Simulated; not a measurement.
# AlSiH₅ (singlet): correlated methods under varied settings at distance Al1–H4 along a hydrogen transfer = 1.475 Å

Aim: run AlSiH₅ (singlet) at one geometry under a spread of methods and options, and see what each costs and gives.

Program: an electronic-structure code, Gaussian basis. Level of theory: the settings change from run to run. These are calculated values, not measurements.

6 further runs of the same task are left out: 5 that didn't finish, 1 set aside as unsound or not needed.

## (1) The geometry

The geometry derives from fragments relaxed apart (PBE0/def2-TZVP) and kept rigid, so it is no stationary point. A hydrogen atom is moved between rigid fragments.

7 atoms, charge 0, spin multiplicity 1.

Atoms are counted from 1 here; the program's logs count them from 0.

Bond lengths: Al1–H2 1.586 Å, Al1–H3 1.586 Å, Al1–H4 1.475 Å, Si5–H6 1.526 Å, Si5–H7 1.526 Å. Angles: H2–Al1–H3 120.0°, H2–Al1–H4 120.0°, H3–Al1–H4 120.0°, H6–Si5–H7 91.2°.

As a file:

| atom | x (Å) | y (Å) | z (Å) |
| --- | --- | --- | --- |
| Al1 | -1.93723 | 0.02932 | 0.00000 |
| H2 | -2.73016 | 1.40271 | 0.00000 |
| H3 | -2.73016 | -1.34406 | 0.00000 |
| H4 | -0.46223 | 0.02932 | 0.00000 |
| Si5 | 1.89377 | 0.02932 | 0.00000 |
| H6 | 2.50595 | -0.84496 | 1.09001 |
| H7 | 2.50595 | -0.84496 | -1.09001 |

## (2) HF/cc-pVDZ

in.yaml reads:

```yaml
crystal:
  periodic: [false, false, false]
  atoms:
    - {symbol: Al, position_ang: [-1.937233, 0.029322, 0.000000]}
    - {symbol: H, position_ang: [-2.730156, 1.402706, 0.000000]}
    - {symbol: H, position_ang: [-2.730157, -1.344062, 0.000000]}
    - {symbol: H, position_ang: [-0.462233, 0.029322, 0.000000]}
    - {symbol: Si, position_ang: [1.893767, 0.029322, 0.000000]}
    - {symbol: H, position_ang: [2.505948, -0.844962, 1.090012]}
    - {symbol: H, position_ang: [2.505948, -0.844962, -1.090012]}
basis:
  gaussian: {orbitals: cc-pVDZ}
magnetization: {spin_polarized: true, initial_magnetization: 0}
hamiltonian: {xc: hf}
output: {forces: true, orbitals: {seedname: orbitals}}
```

Launch:

```bash
> dft run in.yaml --threads 1 --pin off --events-out ev --progress --plain --max-ram 2393MiB
```

What it wrote:

```text
Functional definition: HF
  name "HF"
  cite "Fock, Z. Phys. 61, 126 (1930) doi:10.1007/BF01340294"
  parent pbe
  exchange = exact_x
  correlation = 0
579 factors; integrals over basis functions are off by at most 1.1e-3 eV
mean field evaluation 1: about -14520.1596 eV, gradient 7.9e0 eV
mean field evaluation 2: about -14520.1618 eV, gradient 7.9e0 eV
mean field evaluation 4: about -14521.0052 eV, gradient 3.3e-1 eV
mean field evaluation 8: about -14521.0070 eV, gradient 1.6e-4 eV
mean field evaluation 16: about -14521.0423 eV, gradient 3.8e-3 eV
mean field evaluation 32: about -14520.9626 eV, gradient 2.3e0 eV
mean field -14521.04231334 eV, -533.6384622993 hartree, gradient 3.4e-5 eV, S^2 0.258370; 2 other end points of the search recorded, 0 dependent functions left out
the calculation of the forces begins
reference -14521.04231334 eV, -533.6384622993 hartree; 16, 16 occupied and 45, 45 virtual orbitals, 579 factors
Total energy: -14521.04231334 eV, -533.6384622993 hartree
Atom 0 at    -1.937233     0.029322     0.000000 Å, force    -2.234842    -0.054234     0.000000 eV/Å
Atom 1 at    -2.730156     1.402706     0.000000 Å, force     0.037265     0.008626    -0.000000 eV/Å
Atom 2 at    -2.730157    -1.344062     0.000000 Å, force    -0.010940    -0.015999    -0.000000 eV/Å
Atom 3 at    -0.462233     0.029322     0.000000 Å, force     1.636627    -0.233239    -0.000000 eV/Å
Atom 4 at     1.893767     0.029322     0.000000 Å, force     1.333118     0.392262     0.000000 eV/Å
Atom 5 at     2.505948    -0.844962     1.090012 Å, force    -0.380614    -0.048708     0.165704 eV/Å
Atom 6 at     2.505948    -0.844962    -1.090012 Å, force    -0.380614    -0.048708    -0.165704 eV/Å
Dipole moment:    -0.196325    -0.008998    -0.000000 e Å
```

Wall time 0.69 s (1 thread of AMD EPYC 9R45, shared host).

From the report: ⟨S²⟩ of the determinant 0.258 (pure singlet: 0.00).

## (3) CISD/6-31++G**

in.yaml: that of step 2 with these lines changed.

```diff
@@ -11,5 +11,3 @@
 basis:
-  gaussian: {orbitals: cc-pVDZ}
-magnetization: {spin_polarized: true, initial_magnetization: 0}
-hamiltonian: {xc: hf}
-output: {forces: true, orbitals: {seedname: orbitals}}
+  gaussian: {orbitals: "6-31++G**"}
+correlation: {active_space: {ras: {orbitals: [6, 0, 60], electrons: 12, max_holes: 2, max_particles: 2}, fixed_orbitals: true}}
```

Same command.

What it wrote:

```text
Functional definition: HF
  name "HF"
  cite "Fock, Z. Phys. 61, 126 (1930) doi:10.1007/BF01340294"
  parent pbe
  exchange = exact_x
  correlation = 0
658 factors; integrals over basis functions are off by at most 1.4e-3 eV
mean field evaluation 1: about -14519.3868 eV, gradient 1.1e1 eV
mean field evaluation 2: about -14519.3950 eV, gradient 1.1e1 eV
mean field evaluation 4: about -14520.3070 eV, gradient 4.8e-1 eV
mean field evaluation 8: about -14520.3094 eV, gradient 6.6e-4 eV
mean field -14520.30938135 eV, -533.6115275455 hartree, gradient 1.5e-6 eV, S^2 0.000000; 0 other end points of the search recorded, 0 dependent functions left out
reference -14520.30938135 eV, -533.6115275455 hartree; 16, 16 occupied and 60, 60 virtual orbitals, 658 factors
state -14525.37532071 eV, -533.7976973830 hartree
Total energy: -14525.37532071 eV, -533.7976973830 hartree
```

Wall time 1.9 s (1 thread of AMD EPYC 9R45, shared host).

From the report: 97,705 determinants.

## (4) MP2 on RHF/6-31++G**

in.yaml: that of step 3 with these lines changed.

```diff
@@ -12,2 +12,4 @@
   gaussian: {orbitals: "6-31++G**"}
-correlation: {active_space: {ras: {orbitals: [6, 0, 60], electrons: 12, max_holes: 2, max_particles: 2}, fixed_orbitals: true}}
+magnetization: {spin_polarized: false}
+correlation: {method: mp2, electrons: outside_noble_gas}
+scf: {lower_state_search: full}
```

The command is unchanged.

What it wrote:

```text
Functional definition: HF
  name "HF"
  cite "Fock, Z. Phys. 61, 126 (1930) doi:10.1007/BF01340294"
  parent pbe
  exchange = exact_x
  correlation = 0
658 factors; integrals over basis functions are off by at most 1.4e-3 eV
mean field evaluation 1: about -14519.3868 eV, gradient 1.1e1 eV
mean field evaluation 2: about -14519.3950 eV, gradient 1.1e1 eV
mean field evaluation 4: about -14520.3070 eV, gradient 4.8e-1 eV
mean field evaluation 8: about -14520.3094 eV, gradient 6.6e-4 eV
mean field -14520.30938135 eV, -533.6115275455 hartree, gradient 1.5e-6 eV, S^2 0.000000; 0 other end points of the search recorded, 0 dependent functions left out; unrestricted orbitals would lower it
10 core orbitals not correlated: weight in the atoms' cores, before any rotation towards them, 1.000 or more for the frozen orbitals, at most 0.000 for the correlated occupied ones
reference -14520.30938135 eV, -533.6115275455 hartree; 6, 6 occupied and 60, 60 virtual orbitals, 658 factors
second order -4.31869930 eV of doubles, -0.00000000 eV of singles
Total energy: -14524.62808065 eV, -533.7702368174 hartree
```

Wall time 0.33 s (1 thread of AMD EPYC 9R45, shared host).

## (5) MP2 on RHF/cc-pVDZ

in.yaml: that of step 4 with these lines changed.

```diff
@@ -11,5 +11,5 @@
 basis:
-  gaussian: {orbitals: "6-31++G**"}
+  gaussian: {orbitals: cc-pVDZ, point_charges: [{charge: 1.00, position_ang: [5.245, -0.302, 0.683]}]}
 magnetization: {spin_polarized: false}
-correlation: {method: mp2, electrons: outside_noble_gas}
-scf: {lower_state_search: full}
+correlation: {method: mp2, electrons: valence}
+accuracy: high
```

The command is unchanged.

What it wrote:

```text
Functional definition: HF
  name "HF"
  cite "Fock, Z. Phys. 61, 126 (1930) doi:10.1007/BF01340294"
  parent pbe
  exchange = exact_x
  correlation = 0
1334 factors; integrals over basis functions are off by at most 3.7e-9 eV
mean field evaluation 1: about -14520.1516 eV, gradient 1.2e1 eV
mean field evaluation 2: about -14520.1585 eV, gradient 1.2e1 eV
mean field evaluation 4: about -14521.1833 eV, gradient 7.1e-1 eV
mean field evaluation 8: about -14521.1886 eV, gradient 1.2e-3 eV
mean field -14521.18862581 eV, -533.6438391833 hartree, gradient 5.2e-8 eV, S^2 0.000000; 0 other end points of the search recorded, 0 dependent functions left out; unrestricted orbitals would lower it
mean field evaluation 16: about -14521.2867 eV, gradient 2.2e-1 eV
10 core orbitals not correlated: weight in the atoms' cores, before any rotation towards them, 1.000 or more for the frozen orbitals, at most 0.000 for the correlated occupied ones
reference -14521.18862581 eV, -533.6438391833 hartree; 6, 6 occupied and 45, 45 virtual orbitals, 1334 factors
second order -4.63816904 eV of doubles, -0.00000000 eV of singles
Total energy: -14525.82679485 eV, -533.8142887518 hartree
```

Wall time 0.63 s (1 thread of AMD EPYC 9R45, shared host).

## (6) All runs side by side

| level | correlated | functions | energy (eV) | time |
| --- | --- | --- | --- | --- |
| HF/cc-pVDZ |  | 61 | -14521.0423 | 0.69 s |
| CISD/6-31++G** | outside noble gas | 76 | -14525.3753 | 1.9 s |
| MP2 on RHF/6-31++G** | outside noble gas | 76 | -14524.6281 | 0.33 s |
| MP2 on RHF/cc-pVDZ (beside a point charge) | valence | 61 | -14525.8268 | 0.63 s |

## (7) What came out

| quantity | value |
| --- | --- |
| runs | 4 |
| quickest | MP2 on RHF/6-31++G**, 0.33 s |
| slowest | CISD/6-31++G**, 1.9 s |

What this shows: Total energies in different bases, with other cores or another treatment of relativity can't be set against each other. CISD/6-31++G** took 6 times as long as MP2 on RHF/6-31++G**; the jobs differ in more than the method.
